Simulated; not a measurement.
Data sheet: Cs (DFT)

Cs (bcc (W type), Im-3m), a = b = c = 6.1632 Å, α = β = γ = 90.00°; the cell used has 1 atom.

Space group Im-3m (No. 229), bcc (W type); conventional cell a = b = c = 6.163 Å, α = β = γ = 90.00°.

Method: PBE (plane waves, PAW). The cell and atoms are relaxed at this level. Other levels are named where they apply.

**Cell and energy**

```yaml
volume_per_atom: 117.06 Å³
density: 1.89 g/cm³
```

**Electronic structure**

```yaml
electronic_character: metallic (no gap)
Density of states at the Fermi level: 1.4 states/eV per atom (mean over ±0.08 eV)
```

**Mechanics**

```yaml
Bulk modulus (Birch–Murnaghan fit): 1.9 GPa
Pressure derivative B′: 3.4
Elastic constants (relaxed ions, GPa): C11 = 2.1, C12 = 1.8, C44 = 1.5
mechanical_stability: stable (all eigenvalues of C positive)
hill_bulk_and_shear_moduli: 1.9 and 0.6 GPa
Young's modulus: 1.7 GPa
Poisson's ratio: 0.35
debye_temperature_from_the_elastic_constants: 40.1 K
```

Measured values beside these (the calculation is for a static lattice, so differences also hold thermal and zero-point effects unless the basis says static lattice):

| quantity | measured | PBE | basis and source |
|---|---|---|---|
| a (Å) | 6.039 | 6.163 | static lattice; 0 K; as given in Gábor I. Csonka, John P. Perdew, Adrienn Ruzsinszky et al., Physical Review B (2009), arXiv:0903.4037 |
| B₀ (GPa) | 2.1 | 1.9 | static lattice; 0 K; corrected for temperature and zero-point phonon effects; as given in H. Levämäki, M. P. J. Punkkinen, K. Kokko et al., Physical Review B (2014), arXiv:1402.3671 |
| C11 (GPa) | 2.6 | 2.1 | temperature not stated; as given in arXiv:1601.06701 |
| C12 (GPa) | 2.2 | 1.8 | temperature not stated; as given in arXiv:1601.06701 |
| C44 (GPa) | 1.6 | 1.5 | temperature not stated; as given in arXiv:1601.06701 |

Symmetry was held in the PBE relaxation. As this level gives no gap, shear constants depend on the k-mesh and smearing (Fermi–Dirac, 0.1 eV here). Spin–orbit coupling is left out wherever it is not named.

Potentials: the later of the program's two PAW sets.
